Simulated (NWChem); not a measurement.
# CH4O (methanol): CAM-B3LYP/def2-SVP

We compute the energy of CH4O (methanol). 

The calculation is run with NWChem 7.3.0.

8 further runs of the same task are left out: 8 set aside as unsound or not needed.

**The experiment to reproduce.**

NIST CCCBDB quotes, for the gas: dipole moment 1.7 D.

How close the calculation comes is told below.

## (1) Starting point

CH4O: 6 atoms, total charge 0, spin state singlet. As SMILES, `CO`. Geometry: relaxed at PBE0-D4/def2-TZVP.

Bond lengths: C1–O2 1.409 Å, C1–H3 1.090 Å, C1–H4 1.097 Å, C1–H5 1.097 Å, O2–H6 0.959 Å. Angles: C1–O2–H6 108.5°, O2–C1–H3 107.0°, O2–C1–H4 112.4°, O2–C1–H5 112.4°, H3–C1–H4 108.1°, H3–C1–H5 108.1°, H4–C1–H5 108.6°.

## (2) The energy at CAM-B3LYP/def2-SVP

struct.nw reads:

```
start struct
title "CH4O"
memory stack 880 mb heap 220 mb global 1100 mb

geometry units bohr noautosym nocenter noautoz
  C   -0.16705179  -0.39192920  -0.52099749
  O   -0.31180481   0.59809832   1.94660688
  H   -1.63404618  -1.83001078  -0.68200216
  H    1.66069132  -1.29181678  -0.90555676
  H   -0.51532831   1.04766416  -1.97174024
  H    0.96772875   1.86799427   2.13368977
end

basis spherical bse
  * library def2-SVP
end

dft
  xc xcamb88 1.00 lyp 0.81 vwn_5 0.19 hfexch 1.00
  cam 0.33 cam_alpha 0.19 cam_beta 0.46
  grid fine
  convergence energy 0.001
  direct
  iterations 100
  mulliken
  noprint "final vectors analysis"
end

task dft
```

Launch:

```
$ nwchem struct.nw > struct.out
```

What it wrote:

```text
Northwest Computational Chemistry Package (NWChem) 7.3.0
             --------------------------------------------------------

           Job information
           ---------------

    nwchem branch   = 7.3.0
    use scalapack   = T
    input           = struct.nw
    prefix          = struct.
    data base       = ./struct.db
    status          = startup
    nproc           =        1

           Memory information
           ------------------

    heap     =     28835834 doubles =      220.0 Mbytes
    stack    =    115343359 doubles =      880.0 Mbytes
    global   =    144179200 doubles =     1100.0 Mbytes (distinct from heap & stack)
    total    =    288358393 doubles =     2200.0 Mbytes
    verify   = yes
    hardfail = no

           Directory information
           ---------------------

  0 permanent = .
  0 scratch   = .

                                NWChem Input Module
                                -------------------

                                       CH4O
                                       ----

                             Geometry "geometry" -> ""
                             -------------------------

 Output coordinates in a.u. (scale by  1.000000000 to convert to a.u.)

  No.       Tag          Charge          X              Y              Z
 ---- ---------------- ---------- -------------- -------------- --------------
    1 C                    6.0000    -0.16705179    -0.39192920    -0.52099749
    2 O                    8.0000    -0.31180481     0.59809832     1.94660688
    3 H                    1.0000    -1.63404618    -1.83001078    -0.68200216
    4 H                    1.0000     1.66069132    -1.29181678    -0.90555676
    5 H                    1.0000    -0.51532831     1.04766416    -1.97174024
    6 H                    1.0000     0.96772875     1.86799427     2.13368977

      Atomic Mass
      -----------

      C                 12.000000
      O                 15.994910
      H                  1.007825

 Effective nuclear repulsion energy (a.u.)      40.4580026403

            Nuclear Dipole moment (a.u.)
            ----------------------------
        X                 Y               Z
 ---------------- ---------------- ----------------
    -3.0177036400     2.2270422300    11.0212607100

            XYZ format geometry
            -------------------
     6
 geometry
 C                    -0.08840001    -0.20740002    -0.27570002
 O                    -0.16500001     0.31650002     1.03010007
 H                    -0.86470006    -0.96840007    -0.36090003
 H                     0.87880006    -0.68360005    -0.47920004
 H                    -0.27270002     0.55440004    -1.04340008
 H                     0.51210004     0.98850007     1.12910008

 ==============================================================================
                                internuclear distances
 ------------------------------------------------------------------------------
       center one      |      center two      | atomic units |       a.u.
 ------------------------------------------------------------------------------
    2 O                |   1 C                |     2.66274  |     2.66274
    3 H                |   1 C                |     2.06060  |     2.06060
    4 H                |   1 C                |     2.07324  |     2.07324
    5 H                |   1 C                |     2.07325  |     2.07325
    6 H                |   2 O                |     1.81241  |     1.81241
 ------------------------------------------------------------------------------
                         number of included internuclear distances:          5
 ==============================================================================

 ==============================================================================
                                 internuclear angles
 ------------------------------------------------------------------------------
        center 1       |       center 2       |       center 3       |  degrees
 ------------------------------------------------------------------------------
    2 O                |   1 C                |   3 H                |   107.05
    2 O                |   1 C                |   4 H                |   112.41
    2 O                |   1 C                |   5 H                |   112.41
    3 H                |   1 C                |   4 H                |   108.07
    3 H                |   1 C                |   5 H                |   108.08
    4 H                |   1 C                |   5 H                |   108.64
    1 C                |   2 O                |   6 H                |   108.53
 ------------------------------------------------------------------------------
                            number of included internuclear angles:          7
 ==============================================================================

 Summary of "ao basis" -> "" (spherical)
 ------------------------------------------------------------------------------
       Tag                 Description            Shells   Functions and Types
 ---------------- ------------------------------  ------  ---------------------
 *                          def2-SVP                  on all atoms

                                 NWChem DFT Module
                                 -----------------

                                       CH4O

                      Basis "ao basis" -> "ao basis" (spherical)
                      -----
  [basis functions not shown]

 Summary of "ao basis" -> "ao basis" (spherical)
 ------------------------------------------------------------------------------
       Tag                 Description            Shells   Functions and Types
 ---------------- ------------------------------  ------  ---------------------
 C                          def2-SVP                 6       14   3s2p1d
 O                          def2-SVP                 6       14   3s2p1d
 H                          def2-SVP                 3        5   2s1p

 Summary of "ao basis" -> "ao basis" (spherical)
 ------------------------------------------------------------------------------
       Tag                 Description            Shells   Functions and Types
 ---------------- ------------------------------  ------  ---------------------
 C                          def2-SVP                 6       14   3s2p1d
 O                          def2-SVP                 6       14   3s2p1d
 H                          def2-SVP                 3        5   2s1p

  int_init: cando_txs set to always be  F
  Caching 1-el integrals

            General Information
            -------------------
          SCF calculation type: DFT
          Wavefunction type:  closed shell.
          No. of atoms     :     6
          No. of electrons :    18
           Alpha electrons :     9
            Beta electrons :     9
          Charge           :     0
          Spin multiplicity:     1
          Use of symmetry is: off; symmetry adaption is: off
          Maximum number of iterations: 100
          This is a Direct SCF calculation.
          AO basis - number of functions:    48
                     number of shells:    24
          Convergence on energy requested:  1.00D-03
          Convergence on density requested:  1.00D-05
          Convergence on gradient requested:  5.00D-04

              XC Information
              --------------
                     Hartree-Fock (Exact) Exchange  1.000
                   CAM-Becke88 Exchange Functional  1.000
                      VWN V Correlation Functional  0.190 local
              Lee-Yang-Parr Correlation Functional  0.810

           Range-Separation Parameters
           ---------------------------
           Alpha           :  0.19
           Beta            :  0.46
           Gamma           :  0.33
           Short-Range HF  :     F

             Grid Information
             ----------------
          Grid used for XC integration:  fine
          Radial quadrature: Mura-Knowles
          Angular quadrature: Lebedev.
          Tag              B.-S. Rad. Rad. Pts. Rad. Cut. Ang. Pts.
          ---              ---------- --------- --------- ---------
          C                   0.70       70           8.0       590
          O                   0.60       70           7.0       590
          H                   0.35       60           9.0       590
          Grid pruning is: on
          Number of quadrature shells:   380
          Spatial weights used:  Erf1

          Convergence Information
          -----------------------
          Convergence aids based upon iterative change in
          total energy or number of iterations.
          Levelshifting, if invoked, occurs when the
          HOMO/LUMO gap drops below (HL_TOL):  1.00D-02
          DIIS, if invoked, will attempt to extrapolate
          using up to (NFOCK): 10 stored Fock matrices.

                    Damping( 0%)  Levelshifting(0.5)       DIIS
                  --------------- ------------------- ---------------
          dE  on:    start            ASAP                start
          dE off:    2 iters        100 iters           100 iters

      Screening Tolerance Information
      -------------------------------
          Density screening/tol_rho:  1.00D-10
          AO Gaussian exp screening on grid/accAOfunc:   7
          CD Gaussian exp screening on grid/accCDfunc:  20
          XC Gaussian exp screening on grid/accXCfunc:  20
          Schwarz screening/accCoul:  1.00D-08

      Superposition of Atomic Density Guess
      -------------------------------------

 Sum of atomic energies:        -114.31308043

      Non-variational initial energy
      ------------------------------

 Total energy =    -115.220996
 1-e energy   =    -234.947308
 2-e energy   =      79.268310
 HOMO         =      -0.375477
 LUMO         =       0.098525

   Time after variat. SCF:      0.1

     ---------------------------------------------
      Total Density - Mulliken Population Analysis
     ---------------------------------------------

    Atom       Charge   Shell Charges
 -----------   ------   -------------------------------------------------------
    1 C    6     5.90   1.99  0.92  0.21  1.87  0.86  0.05
    2 O    8     8.63   1.99  1.10  0.65  3.02  1.87  0.01
    3 H    1     0.93   0.70  0.21  0.02
    4 H    1     0.93   0.70  0.21  0.02
    5 H    1     0.93   0.70  0.21  0.02
    6 H    1     0.67   0.54  0.07  0.06
   Time prior to 1st pass:      0.1

 Grid_pts file          = ./struct.gridpts.0
 Record size in doubles =  12289        No. of grid_pts per rec  =   3070
 Max. records in memory =     82        Max. recs in file   = *********

           Memory utilization after 1st SCF pass:
           Heap Space remaining (MW):        0.00                  54
          Stack Space remaining (MW):      115.34           115342924

   convergence    iter        energy       DeltaE   RMS-Dens  Diis-err    time
 ---------------- ----- ----------------- --------- --------- ---------  ------
 d= 0,ls=0.0,diis     1   -115.5410160580 -1.56D+02  1.25D-02  3.35D-01     0.7
 d= 0,ls=0.0,diis     2   -115.5551232852 -1.41D-02  5.43D-03  2.50D-01     1.2
 Grid integrated density:      18.000001812992
 Requested integration accuracy:   0.10E-06
 d= 0,ls=0.0,diis     3   -115.5767181133 -2.16D-02  1.08D-03  1.02D-02     1.6
 d= 0,ls=0.0,diis     4   -115.5776326181 -9.15D-04  1.99D-04  2.14D-04     2.1
 d= 0,ls=0.0,diis     5   -115.5776529943 -2.04D-05  6.64D-05  1.99D-05     2.5
  Resetting Diis
 d= 0,ls=0.0,diis     6   -115.5776554393 -2.44D-06  1.31D-05  6.91D-07     3.0
 d= 0,ls=0.0,diis     7   -115.5776555318 -9.25D-08  2.25D-06  4.74D-09     3.5

         Total DFT energy =     -115.577655531784
      One electron energy =     -237.194084137461
           Coulomb energy =       96.617539714981
    Exchange-Corr. energy =      -15.459113749589
 Nuclear repulsion energy =       40.458002640287

 Numeric. integr. density =       18.000001656680

     Total iterative time =      3.4s

     ---------------------------------------------
      Total Density - Mulliken Population Analysis
     ---------------------------------------------

    Atom       Charge   Shell Charges
 -----------   ------   -------------------------------------------------------
    1 C    6     5.85   1.98  0.89  0.12  2.08  0.72  0.06
    2 O    8     8.34   1.99  1.07  0.66  2.89  1.71  0.01
    3 H    1     0.98   0.75  0.21  0.02
    4 H    1     1.00   0.75  0.23  0.02
    5 H    1     1.00   0.75  0.23  0.02
    6 H    1     0.84   0.69  0.08  0.07

     -------------------------------------------
      Total Density - Lowdin Population Analysis
     -------------------------------------------

    Atom       Charge   Shell Charges
 -----------   ------   -------------------------------------------------------
    1 C    6     5.94   1.96  0.57  0.31  1.84  1.14  0.13
    2 O    8     8.16   1.97  0.87  0.59  2.74  1.95  0.02
    3 H    1     0.98   0.65  0.27  0.06
    4 H    1     1.00   0.66  0.28  0.06
    5 H    1     1.00   0.66  0.28  0.06
    6 H    1     0.93   0.57  0.18  0.18

 center of mass
 --------------
 x =  -0.20324344 y =   0.14536831 z =   0.73212120

 moments of inertia (a.u.)
 ------------------
          73.070126394613          -0.878366261297           1.185867062341
          -0.878366261297          63.750932072168         -22.035967163172
           1.185867062341         -22.035967163172          23.817086730136

     Multipole analysis of the density
     ---------------------------------

     L   x y z        total         alpha         beta         nuclear
     -   - - -        -----         -----         ----         -------
     0   0 0 0     -0.000000     -9.000000     -9.000000     18.000000

     1   1 0 0      0.447661      1.732682      1.732682     -3.017704
     1   0 1 0      0.216478     -1.005282     -1.005282      2.227042
     1   0 0 1     -0.434135     -5.727698     -5.727698     11.021261

     2   2 0 0     -9.523461     -8.549371     -8.549371      7.575280
     2   1 1 0      1.042196      0.014223      0.014223      1.013749
     2   1 0 1      1.230181      1.436086      1.436086     -1.641990
     2   0 2 0     -8.721687    -11.054922    -11.054922     13.388157
     2   0 1 1      0.782676     -7.047236     -7.047236     14.877147
     2   0 0 2    -10.826324    -26.247366    -26.247366     41.668409

 Task  times  cpu:        3.5s     wall:        3.5s
 Total times  cpu:        3.5s     wall:        3.5s
```

It took 4.2 s on 1 thread of Intel Xeon 6975P-C (Granite Rapids), shared host; peak memory 0.11 GiB.

## (3) Outcome

Level: CAM-B3LYP/def2-SVP.

```
     quantity          value
 total energy  -115.57766 Eh
dipole moment         1.68 D
```

Mulliken charges run from -0.34 on O2 to +0.16 on H6. Experiment gives 1.70 D for the dipole moment (NIST CCCBDB), so the computed value is 0.02 D (1.3 %) too low.
